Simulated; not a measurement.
## How far a parabola holds: energy against volume of rock-salt AgBr

Results of PBE-D3(BJ) (PAW) for rock-salt AgBr. Numerical settings: plane-wave cutoff 520 eV, 10×10×10 k mesh, Fermi–Dirac smearing 0.01 eV, no spin polarisation, scalar-relativistic PAW data made under PBE. The cell has no free parameter but its volume, all volumes share cutoff and mesh, and the runs aren't spin-polarised. Energies are free energies at the run's smearing, counted from the lowest row; static lattice.

```csv
V (Å³/atom),E (meV/atom)
22.587,5.99
23.058,1.42
23.528,0.00
23.999,1.35
24.470,5.15
24.940,?
```

Task: Fit E against V with a parabola, and predict the withheld value at V = 24.940.

Result: With u = V - 23.5, the rows have u = -0.9130, -0.4420, 0.0280, 0.4990, 0.9700. Least squares gives E = 0.011 - 0.7302·u + 6.2877·u². Residuals (row less fit): 0.071, -0.142, 0.005, 0.138, -0.069; standard error 0.156 (degrees of freedom: 2). The fitted curve has its minimum at V = 23.6, where E = -0.01. Its curvature is d²E/dV² = 2 × 6.2877 meV/Å⁶, so B = V0·d²E/dV² × 0.1602 = 47.5 GPa. At the withheld row, u = 1.4400, so E = 0.011 - 0.7302 × 1.4400 + 6.2877 × 1.4400² = 11.998 meV/atom. The calculation gives 11.10 meV/atom, 0.898 meV/atom below the prediction (8.1 % of the range of E with the withheld row counted in). The row lies outside the fitted rows, so this is an extrapolation. From the scatter of the fitted rows alone, a prediction at this place has a standard error of 0.370 meV/atom, so the miss is 2.4 times that.

The residuals are curvature that a parabola lacks, not noise. A solid that stiffens under compression and softens on expansion lies above the parabola at the compressed end and under it at the expanded end, as this row does. A third-order Birch-Murnaghan fit to the whole scan has B0 = 47.2 GPa. Only scans are tabulated whose curvature falls smoothly with volume, and where the parabola meets the shown rows within 5 % of their range and misses the end by 0.1 meV or more.

Measured, for comparison: bulk modulus 43.8 GPa (195 K, not corrected to a static lattice; as tabulated in Jochym and Parlinski (2001), arXiv:1301.6254). Computed less measured: bulk modulus +8 % (static lattice against a measurement at 195 K, where thermal motion already softens the solid).
